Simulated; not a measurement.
**PS (quartet): PBE, BLYP, r2SCAN, B97M-V, PBE0, B3LYP over vertical spin and charge gaps, def2-QZVPP**

How well do these functionals follow the top wave-function level for PS (quartet) over vertical spin and charge gaps?

Computed with an electronic-structure code, Gaussian basis. Level: def2-QZVPP, all electrons in the functionals.

Plan: PBE, BLYP, r2SCAN, B97M-V, PBE0, B3LYP, at charge 0, quartet; charge 0, doublet; charge 0, sextet; charge 1, triplet; charge 1, quintet.

### Step 1. The system

The geometry is a PBE0/def2-TZVP stationary point (not a proven minimum).

2 atoms, charge 0, spin multiplicity 4.

Atoms are counted from 1 here; the program's logs count them from 0.

Bond lengths: P1–S2 2.137 Å.

No dispersion term is added; B97M-V holds VV10 nonlocal correlation. B3LYP takes the VWN-RPA correlation.

The geometry shown and the zero of energy belong to the point charge 0, quartet. The yardstick, UCCSD(T), and other wave-function levels (R restricted, U unrestricted, valence and pair active spaces) come from earlier runs.

### Step 2. PBE, charge 0, quartet

Input file in.yaml:

```yaml
crystal:
  periodic: [false, false, false]
  atoms:
    - {symbol: P, position_ang: [0.000000, 0.000000, 0.000000]}
    - {symbol: S, position_ang: [0.000000, 0.000000, 2.137000]}
basis:
  gaussian: {orbitals: "def2-QZVPP.json"}
magnetization: {spin_polarized: true, initial_magnetization: 3}
hamiltonian: {xc: {name: PBE}}
output: {orbitals: {seedname: orbitals}}
```

On the command line:

```bash
$ dft run in.yaml --threads 1 --pin off --events-out ev --progress --plain --max-ram 2393MiB
```

The program printed, cut to the lines that bear on the results:

```text
Functional definition: PBE
  name "PBE"
  cite "Perdew, Burke & Ernzerhof, Phys. Rev. Lett. 77, 3865 (1996) doi:10.1103/PhysRevLett.77.3865"
  parent pbe
[...]
666 factors; their error is unknown
[...]
mean field -20113.64554678 eV, -739.1628403254 hartree, gradient 6.1e-5 eV, S^2 3.759356; 6 other end points of the search recorded, 0 dependent functions left out
reference -20113.64557805 eV, -739.1628414747 hartree; 17, 14 occupied and 123, 126 virtual orbitals, 666 factors
Total energy: -20113.64557805 eV, -739.1628414747 hartree
```

Wall time 5.5 s (1 thread of AMD EPYC 7R43, shared host).

From the report: ⟨S²⟩ of the determinant 3.759 (pure quartet: 3.75).

### Step 3. PBE, charge 0, doublet

in.yaml, as its differences from that of step 2:

```diff
@@ -7,3 +7,3 @@
   gaussian: {orbitals: "def2-QZVPP.json"}
-magnetization: {spin_polarized: true, initial_magnetization: 3}
+magnetization: {spin_polarized: true, initial_magnetization: 1}
 hamiltonian: {xc: {name: PBE}}
```

Launched as before.

The program printed, cut to the lines that bear on the results:

```text
Functional definition: PBE
  name "PBE"
  cite "Perdew, Burke & Ernzerhof, Phys. Rev. Lett. 77, 3865 (1996) doi:10.1103/PhysRevLett.77.3865"
  parent pbe
[...]
666 factors; their error is unknown
[...]
mean field -20115.37750218 eV, -739.2264885124 hartree, gradient 1.7e-5 eV, S^2 0.758228; 7 other end points of the search recorded, 0 dependent functions left out
reference -20115.37753066 eV, -739.2264895593 hartree; 16, 15 occupied and 124, 125 virtual orbitals, 666 factors
Total energy: -20115.37753066 eV, -739.2264895593 hartree
```

It took 6.5 s on 1 thread of AMD EPYC 7R43, shared host.

From the report: ⟨S²⟩ of the determinant 0.758 (pure doublet: 0.75).

From charge 0, quartet: -167.1 kJ/mol.

### Step 4. PBE, charge 0, sextet

in.yaml, as its differences from that of step 3:

```diff
@@ -7,3 +7,3 @@
   gaussian: {orbitals: "def2-QZVPP.json"}
-magnetization: {spin_polarized: true, initial_magnetization: 1}
+magnetization: {spin_polarized: true, initial_magnetization: 5}
 hamiltonian: {xc: {name: PBE}}
```

Same command.

The program printed, cut to the lines that bear on the results:

```text
Functional definition: PBE
  name "PBE"
  cite "Perdew, Burke & Ernzerhof, Phys. Rev. Lett. 77, 3865 (1996) doi:10.1103/PhysRevLett.77.3865"
  parent pbe
[...]
666 factors; their error is unknown
[...]
mean field -20108.46658824 eV, -738.9725171096 hartree, gradient 2.8e-6 eV, S^2 8.753231; 9 other end points of the search recorded, 0 dependent functions left out
reference -20108.46661985 eV, -738.9725182713 hartree; 18, 13 occupied and 122, 127 virtual orbitals, 666 factors
Total energy: -20108.46661985 eV, -738.9725182713 hartree
```

It took 11 s on 1 thread of AMD EPYC 7R43, shared host; peak memory 0.26 GiB.

From the report: ⟨S²⟩ of the determinant 8.753 (pure sextet: 8.75).

From charge 0, quartet: +499.7 kJ/mol.

### Step 5. PBE, charge 1, triplet

in.yaml, as its differences from that of step 4:

```diff
@@ -7,3 +7,4 @@
   gaussian: {orbitals: "def2-QZVPP.json"}
-magnetization: {spin_polarized: true, initial_magnetization: 5}
+total_charge: 1
+magnetization: {spin_polarized: true, initial_magnetization: 2}
 hamiltonian: {xc: {name: PBE}}
```

Launched as before.

The program printed, cut to the lines that bear on the results:

```text
Functional definition: PBE
  name "PBE"
  cite "Perdew, Burke & Ernzerhof, Phys. Rev. Lett. 77, 3865 (1996) doi:10.1103/PhysRevLett.77.3865"
  parent pbe
[...]
666 factors; their error is unknown
[...]
mean field -20105.05339336 eV, -738.8470845115 hartree, gradient 2.4e-5 eV, S^2 2.009009; 11 other end points of the search recorded, 0 dependent functions left out
reference -20105.05342794 eV, -738.8470857820 hartree; 16, 14 occupied and 124, 126 virtual orbitals, 666 factors
Total energy: -20105.05342794 eV, -738.8470857820 hartree
```

It took 14 s on 1 thread of AMD EPYC 7R43, shared host; peak memory 0.25 GiB.

From the report: ⟨S²⟩ of the determinant 2.009 (pure triplet: 2.00).

From charge 0, quartet: +829.0 kJ/mol.

### Step 6. PBE, charge 1, quintet

in.yaml, as its differences from that of step 5:

```diff
@@ -8,3 +8,3 @@
 total_charge: 1
-magnetization: {spin_polarized: true, initial_magnetization: 2}
+magnetization: {spin_polarized: true, initial_magnetization: 4}
 hamiltonian: {xc: {name: PBE}}
```

Launched as before.

The program printed, cut to the lines that bear on the results:

```text
Functional definition: PBE
  name "PBE"
  cite "Perdew, Burke & Ernzerhof, Phys. Rev. Lett. 77, 3865 (1996) doi:10.1103/PhysRevLett.77.3865"
  parent pbe
[...]
666 factors; their error is unknown
[...]
mean field -20103.03872376 eV, -738.7730467690 hartree, gradient 1.6e-5 eV, S^2 6.013013; 4 other end points of the search recorded, 0 dependent functions left out
reference -20103.03876184 eV, -738.7730481684 hartree; 17, 13 occupied and 123, 127 virtual orbitals, 666 factors
Total energy: -20103.03876184 eV, -738.7730481684 hartree
```

Run time: 4.2 s. Hardware: 1 thread of AMD EPYC 7R43, shared host.

From the report: ⟨S²⟩ of the determinant 6.013 (pure quintet: 6.00).

From charge 0, quartet: +1023.4 kJ/mol.

### Step 7. BLYP, charge 0, quartet

Input file in.yaml:

```yaml
crystal:
  periodic: [false, false, false]
  atoms:
    - {symbol: P, position_ang: [0.000000, 0.000000, 0.000000]}
    - {symbol: S, position_ang: [0.000000, 0.000000, 2.137000]}
basis:
  gaussian: {orbitals: "def2-QZVPP.json"}
magnetization: {spin_polarized: true, initial_magnetization: 3}
hamiltonian: {xc: {name: BLYP}}
```

Same command.

The program printed, cut to the lines that bear on the results:

```text
Functional definition: BLYP
  name "BLYP"
  cite "Becke, Phys. Rev. A 38, 3098 (1988) doi:10.1103/PhysRevA.38.3098"
  cite "Lee, Yang & Parr, Phys. Rev. B 37, 785 (1988) doi:10.1103/PhysRevB.37.785"
[...]
666 factors; their error is unknown
[...]
mean field -20122.76755924 eV, -739.4980681004 hartree, gradient 4.3e-5 eV, S^2 3.757526; 6 other end points of the search recorded, 0 dependent functions left out
reference -20122.76780095 eV, -739.4980769829 hartree; 17, 14 occupied and 123, 126 virtual orbitals, 666 factors
Total energy: -20122.76780095 eV, -739.4980769829 hartree
```

Run time: 5.5 s. Hardware: 1 thread of AMD EPYC 7R43, shared host.

From the report: ⟨S²⟩ of the determinant 3.758 (pure quartet: 3.75).

### Step 8. BLYP, charge 0, doublet

in.yaml, as its differences from that of step 7:

```diff
@@ -7,3 +7,3 @@
   gaussian: {orbitals: "def2-QZVPP.json"}
-magnetization: {spin_polarized: true, initial_magnetization: 3}
+magnetization: {spin_polarized: true, initial_magnetization: 1}
 hamiltonian: {xc: {name: BLYP}}
```

Launched as before.

The program printed, cut to the lines that bear on the results:

```text
Functional definition: BLYP
  name "BLYP"
  cite "Becke, Phys. Rev. A 38, 3098 (1988) doi:10.1103/PhysRevA.38.3098"
  cite "Lee, Yang & Parr, Phys. Rev. B 37, 785 (1988) doi:10.1103/PhysRevB.37.785"
[...]
666 factors; their error is unknown
[...]
mean field -20124.60390842 eV, -739.5655526880 hartree, gradient 9.8e-6 eV, S^2 0.755204; 8 other end points of the search recorded, 0 dependent functions left out
reference -20124.60414640 eV, -739.5655614337 hartree; 16, 15 occupied and 124, 125 virtual orbitals, 666 factors
Total energy: -20124.60414640 eV, -739.5655614337 hartree
```

Run time: 8 s. Hardware: 1 thread of AMD EPYC 7R43, shared host; peak memory 0.25 GiB.

From the report: ⟨S²⟩ of the determinant 0.755 (pure doublet: 0.75).

From charge 0, quartet: -177.2 kJ/mol.

### Step 9. BLYP, charge 0, sextet

in.yaml, as its differences from that of step 8:

```diff
@@ -7,3 +7,3 @@
   gaussian: {orbitals: "def2-QZVPP.json"}
-magnetization: {spin_polarized: true, initial_magnetization: 1}
+magnetization: {spin_polarized: true, initial_magnetization: 5}
 hamiltonian: {xc: {name: BLYP}}
```

Same command.

The program printed, cut to the lines that bear on the results:

```text
Functional definition: BLYP
  name "BLYP"
  cite "Becke, Phys. Rev. A 38, 3098 (1988) doi:10.1103/PhysRevA.38.3098"
  cite "Lee, Yang & Parr, Phys. Rev. B 37, 785 (1988) doi:10.1103/PhysRevB.37.785"
[...]
666 factors; their error is unknown
[...]
mean field -20117.43330756 eV, -739.3020379669 hartree, gradient 7.9e-6 eV, S^2 8.752748; 9 other end points of the search recorded, 0 dependent functions left out
reference -20117.43354375 eV, -739.3020466466 hartree; 18, 13 occupied and 122, 127 virtual orbitals, 666 factors
Total energy: -20117.43354375 eV, -739.3020466466 hartree
```

Run time: 9.5 s. Hardware: 1 thread of AMD EPYC 7R43, shared host; peak memory 0.25 GiB.

From the report: ⟨S²⟩ of the determinant 8.753 (pure sextet: 8.75).

From charge 0, quartet: +514.7 kJ/mol.

### Step 10. BLYP, charge 1, triplet

in.yaml, as its differences from that of step 9:

```diff
@@ -7,3 +7,4 @@
   gaussian: {orbitals: "def2-QZVPP.json"}
-magnetization: {spin_polarized: true, initial_magnetization: 5}
+total_charge: 1
+magnetization: {spin_polarized: true, initial_magnetization: 2}
 hamiltonian: {xc: {name: BLYP}}
```

Launched as before.

The program printed, cut to the lines that bear on the results:

```text
Functional definition: BLYP
  name "BLYP"
  cite "Becke, Phys. Rev. A 38, 3098 (1988) doi:10.1103/PhysRevA.38.3098"
  cite "Lee, Yang & Parr, Phys. Rev. B 37, 785 (1988) doi:10.1103/PhysRevB.37.785"
[...]
666 factors; their error is unknown
[...]
mean field -20114.40443473 eV, -739.1907289433 hartree, gradient 2.0e-5 eV, S^2 2.007258; 13 other end points of the search recorded, 0 dependent functions left out
reference -20114.40468818 eV, -739.1907382573 hartree; 16, 14 occupied and 124, 126 virtual orbitals, 666 factors
Total energy: -20114.40468818 eV, -739.1907382573 hartree
```

Wall time 13 s (1 thread of AMD EPYC 7R43, shared host); peak memory 0.26 GiB.

From the report: ⟨S²⟩ of the determinant 2.007 (pure triplet: 2.00).

From charge 0, quartet: +806.9 kJ/mol.

### Step 11. BLYP, charge 1, quintet

in.yaml, as its differences from that of step 10:

```diff
@@ -8,3 +8,3 @@
 total_charge: 1
-magnetization: {spin_polarized: true, initial_magnetization: 2}
+magnetization: {spin_polarized: true, initial_magnetization: 4}
 hamiltonian: {xc: {name: BLYP}}
```

Same command.

The program printed, cut to the lines that bear on the results:

```text
Functional definition: BLYP
  name "BLYP"
  cite "Becke, Phys. Rev. A 38, 3098 (1988) doi:10.1103/PhysRevA.38.3098"
  cite "Lee, Yang & Parr, Phys. Rev. B 37, 785 (1988) doi:10.1103/PhysRevB.37.785"
[...]
666 factors; their error is unknown
[...]
mean field -20112.22987562 eV, -739.1108153701 hartree, gradient 1.0e-5 eV, S^2 6.009494; 4 other end points of the search recorded, 0 dependent functions left out
reference -20112.23013187 eV, -739.1108247869 hartree; 17, 13 occupied and 123, 127 virtual orbitals, 666 factors
Total energy: -20112.23013187 eV, -739.1108247869 hartree
```

It took 4.3 s on 1 thread of AMD EPYC 7R43, shared host.

From the report: ⟨S²⟩ of the determinant 6.009 (pure quintet: 6.00).

From charge 0, quartet: +1016.7 kJ/mol.

### Step 12. r2SCAN, charge 0, quartet

Input file in.yaml:

```yaml
crystal:
  periodic: [false, false, false]
  atoms:
    - {symbol: P, position_ang: [0.000000, 0.000000, 0.000000]}
    - {symbol: S, position_ang: [0.000000, 0.000000, 2.137000]}
basis:
  gaussian: {orbitals: "def2-QZVPP.json"}
magnetization: {spin_polarized: true, initial_magnetization: 3}
hamiltonian: {xc: {name: r2SCAN}}
```

Same command.

The program printed, cut to the lines that bear on the results:

```text
Functional definition: r2SCAN
  name "r2SCAN"
  cite "Furness, Kaplan, Ning, Perdew & Sun, J. Phys. Chem. Lett. 11, 8208 (2020) doi:10.1021/acs.jpclett.0c02405"
  cite "Furness, Kaplan, Ning, Perdew & Sun, J. Phys. Chem. Lett. 11, 9248 (2020) doi:10.1021/acs.jpclett.0c03077"
  parent r2scan
[...]
666 factors; their error is unknown
[...]
mean field -20121.09275198 eV, -739.4365200689 hartree, gradient 3.6e-5 eV, S^2 3.771672; 5 other end points of the search recorded, 0 dependent functions left out
reference -20121.09276367 eV, -739.4365204985 hartree; 17, 14 occupied and 123, 126 virtual orbitals, 666 factors
Total energy: -20121.09276367 eV, -739.4365204985 hartree
```

Wall time 13 s (1 thread of AMD EPYC 7R43, shared host); peak memory 0.25 GiB.

From the report: ⟨S²⟩ of the determinant 3.772 (pure quartet: 3.75).

### Step 13. r2SCAN, charge 0, doublet

in.yaml, as its differences from that of step 12:

```diff
@@ -7,3 +7,3 @@
   gaussian: {orbitals: "def2-QZVPP.json"}
-magnetization: {spin_polarized: true, initial_magnetization: 3}
+magnetization: {spin_polarized: true, initial_magnetization: 1}
 hamiltonian: {xc: {name: r2SCAN}}
```

Same command.

The program printed, cut to the lines that bear on the results:

```text
Functional definition: r2SCAN
  name "r2SCAN"
  cite "Furness, Kaplan, Ning, Perdew & Sun, J. Phys. Chem. Lett. 11, 8208 (2020) doi:10.1021/acs.jpclett.0c02405"
  cite "Furness, Kaplan, Ning, Perdew & Sun, J. Phys. Chem. Lett. 11, 9248 (2020) doi:10.1021/acs.jpclett.0c03077"
  parent r2scan
[...]
666 factors; their error is unknown
[...]
mean field -20122.54182694 eV, -739.4897725914 hartree, gradient 1.2e-5 eV, S^2 0.768546; 7 other end points of the search recorded, 0 dependent functions left out
reference -20122.54183818 eV, -739.4897730045 hartree; 16, 15 occupied and 124, 125 virtual orbitals, 666 factors
Total energy: -20122.54183818 eV, -739.4897730045 hartree
```

It took 18 s on 1 thread of AMD EPYC 7R43, shared host; peak memory 0.29 GiB.

From the report: ⟨S²⟩ of the determinant 0.769 (pure doublet: 0.75).

From charge 0, quartet: -139.8 kJ/mol.

### Step 14. r2SCAN, charge 0, sextet

in.yaml, as its differences from that of step 13:

```diff
@@ -7,3 +7,3 @@
   gaussian: {orbitals: "def2-QZVPP.json"}
-magnetization: {spin_polarized: true, initial_magnetization: 1}
+magnetization: {spin_polarized: true, initial_magnetization: 5}
 hamiltonian: {xc: {name: r2SCAN}}
```

The command is unchanged.

The program printed, cut to the lines that bear on the results:

```text
Functional definition: r2SCAN
  name "r2SCAN"
  cite "Furness, Kaplan, Ning, Perdew & Sun, J. Phys. Chem. Lett. 11, 8208 (2020) doi:10.1021/acs.jpclett.0c02405"
  cite "Furness, Kaplan, Ning, Perdew & Sun, J. Phys. Chem. Lett. 11, 9248 (2020) doi:10.1021/acs.jpclett.0c03077"
  parent r2scan
[...]
666 factors; their error is unknown
[...]
mean field -20115.89141395 eV, -739.2453744216 hartree, gradient 2.7e-6 eV, S^2 8.755791; 5 other end points of the search recorded, 0 dependent functions left out
reference -20115.89142552 eV, -739.2453748468 hartree; 18, 13 occupied and 122, 127 virtual orbitals, 666 factors
Total energy: -20115.89142552 eV, -739.2453748468 hartree
```

Wall time 21 s (1 thread of AMD EPYC 7R43, shared host); peak memory 0.29 GiB.

From the report: ⟨S²⟩ of the determinant 8.756 (pure sextet: 8.75).

From charge 0, quartet: +501.9 kJ/mol.

### Step 15. r2SCAN, charge 1, triplet

in.yaml, as its differences from that of step 14:

```diff
@@ -7,3 +7,4 @@
   gaussian: {orbitals: "def2-QZVPP.json"}
-magnetization: {spin_polarized: true, initial_magnetization: 5}
+total_charge: 1
+magnetization: {spin_polarized: true, initial_magnetization: 2}
 hamiltonian: {xc: {name: r2SCAN}}
```

Same command.

The program printed, cut to the lines that bear on the results:

```text
Functional definition: r2SCAN
  name "r2SCAN"
  cite "Furness, Kaplan, Ning, Perdew & Sun, J. Phys. Chem. Lett. 11, 8208 (2020) doi:10.1021/acs.jpclett.0c02405"
  cite "Furness, Kaplan, Ning, Perdew & Sun, J. Phys. Chem. Lett. 11, 9248 (2020) doi:10.1021/acs.jpclett.0c03077"
  parent r2scan
[...]
666 factors; their error is unknown
[...]
mean field -20112.30731984 eV, -739.1136613926 hartree, gradient 4.6e-5 eV, S^2 2.030680; 7 other end points of the search recorded, 0 dependent functions left out
reference -20112.30733318 eV, -739.1136618829 hartree; 16, 14 occupied and 124, 126 virtual orbitals, 666 factors
Total energy: -20112.30733318 eV, -739.1136618829 hartree
```

Run time: 14 s. Hardware: 1 thread of AMD EPYC 7R43, shared host; peak memory 0.28 GiB.

From the report: ⟨S²⟩ of the determinant 2.031 (pure triplet: 2.00).

From charge 0, quartet: +847.7 kJ/mol.

### Step 16. r2SCAN, charge 1, quintet

in.yaml, as its differences from that of step 15:

```diff
@@ -8,3 +8,3 @@
 total_charge: 1
-magnetization: {spin_polarized: true, initial_magnetization: 2}
+magnetization: {spin_polarized: true, initial_magnetization: 4}
 hamiltonian: {xc: {name: r2SCAN}}
```

Same command.

The program printed, cut to the lines that bear on the results:

```text
Functional definition: r2SCAN
  name "r2SCAN"
  cite "Furness, Kaplan, Ning, Perdew & Sun, J. Phys. Chem. Lett. 11, 8208 (2020) doi:10.1021/acs.jpclett.0c02405"
  cite "Furness, Kaplan, Ning, Perdew & Sun, J. Phys. Chem. Lett. 11, 9248 (2020) doi:10.1021/acs.jpclett.0c03077"
  parent r2scan
[...]
666 factors; their error is unknown
[...]
mean field -20110.47902985 eV, -739.0464729748 hartree, gradient 4.2e-5 eV, S^2 6.029522; 4 other end points of the search recorded, 0 dependent functions left out
reference -20110.47904391 eV, -739.0464734913 hartree; 17, 13 occupied and 123, 127 virtual orbitals, 666 factors
Total energy: -20110.47904391 eV, -739.0464734913 hartree
```

Run time: 9.5 s. Hardware: 1 thread of AMD EPYC 7R43, shared host; peak memory 0.27 GiB.

From the report: ⟨S²⟩ of the determinant 6.030 (pure quintet: 6.00).

From charge 0, quartet: +1024.1 kJ/mol.

### Step 17. B97M-V, charge 0, quartet

Input file in.yaml:

```yaml
crystal:
  periodic: [false, false, false]
  atoms:
    - {symbol: P, position_ang: [0.000000, 0.000000, 0.000000]}
    - {symbol: S, position_ang: [0.000000, 0.000000, 2.137000]}
basis:
  gaussian: {orbitals: "def2-QZVPP.json"}
magnetization: {spin_polarized: true, initial_magnetization: 3}
hamiltonian: {xc: {name: B97M-V}}
```

The command is unchanged.

The program printed, cut to the lines that bear on the results:

```text
Functional definition: B97M-V
  name "B97M-V"
  cite "Mardirossian & Head-Gordon, J. Chem. Phys. 142, 074111 (2015) doi:10.1063/1.4907719"
  cite "Becke, J. Chem. Phys. 107, 8554 (1997) doi:10.1063/1.475007"
  cite "Vydrov & Van Voorhis, J. Chem. Phys. 133, 244103 (2010) doi:10.1063/1.3521275"
  # Of w^i u^j: cxij and so on, Table III.
[...]
  gx(w, u) = cx00 + cx01*u + cx02*u^2 + (cx10 + cx11*u)*w
[...]
  gos(w, u) = cos00 + cos01*u + cos03*u^3 + cos10*w + cos32*w^3*u^2
[...]
      + integral(e_c_pw_mod_opposite_spin*gos(b97_w_opposite, b97_u_opposite)) + vv10(b, c)
666 factors; their error is unknown
[...]
mean field -20117.12836221 eV, -739.2908314319 hartree, gradient 4.3e-5 eV, S^2 3.764379; 5 other end points of the search recorded, 0 dependent functions left out
reference -20117.12840616 eV, -739.2908330470 hartree; 17, 14 occupied and 123, 126 virtual orbitals, 666 factors
Total energy: -20117.12840616 eV, -739.2908330470 hartree
```

Wall time 17 s (1 thread of AMD EPYC 7R43, shared host); peak memory 0.29 GiB.

From the report: ⟨S²⟩ of the determinant 3.764 (pure quartet: 3.75).

### Step 18. B97M-V, charge 0, doublet

in.yaml, as its differences from that of step 17:

```diff
@@ -7,3 +7,3 @@
   gaussian: {orbitals: "def2-QZVPP.json"}
-magnetization: {spin_polarized: true, initial_magnetization: 3}
+magnetization: {spin_polarized: true, initial_magnetization: 1}
 hamiltonian: {xc: {name: B97M-V}}
```

The command is unchanged.

The program printed, cut to the lines that bear on the results:

```text
Functional definition: B97M-V
  name "B97M-V"
  cite "Mardirossian & Head-Gordon, J. Chem. Phys. 142, 074111 (2015) doi:10.1063/1.4907719"
  cite "Becke, J. Chem. Phys. 107, 8554 (1997) doi:10.1063/1.475007"
  cite "Vydrov & Van Voorhis, J. Chem. Phys. 133, 244103 (2010) doi:10.1063/1.3521275"
  # Of w^i u^j: cxij and so on, Table III.
[...]
  gx(w, u) = cx00 + cx01*u + cx02*u^2 + (cx10 + cx11*u)*w
[...]
  gos(w, u) = cos00 + cos01*u + cos03*u^3 + cos10*w + cos32*w^3*u^2
[...]
      + integral(e_c_pw_mod_opposite_spin*gos(b97_w_opposite, b97_u_opposite)) + vv10(b, c)
666 factors; their error is unknown
[...]
mean field -20118.65533623 eV, -739.3469466920 hartree, gradient 9.3e-6 eV, S^2 0.772435; 6 other end points of the search recorded, 0 dependent functions left out
reference -20118.65537781 eV, -739.3469482200 hartree; 16, 15 occupied and 124, 125 virtual orbitals, 666 factors
Total energy: -20118.65537781 eV, -739.3469482200 hartree
```

Wall time 18 s (1 thread of AMD EPYC 7R43, shared host); peak memory 0.3 GiB.

From the report: ⟨S²⟩ of the determinant 0.772 (pure doublet: 0.75).

From charge 0, quartet: -147.3 kJ/mol.

(Part 1 of 2 ends here.)
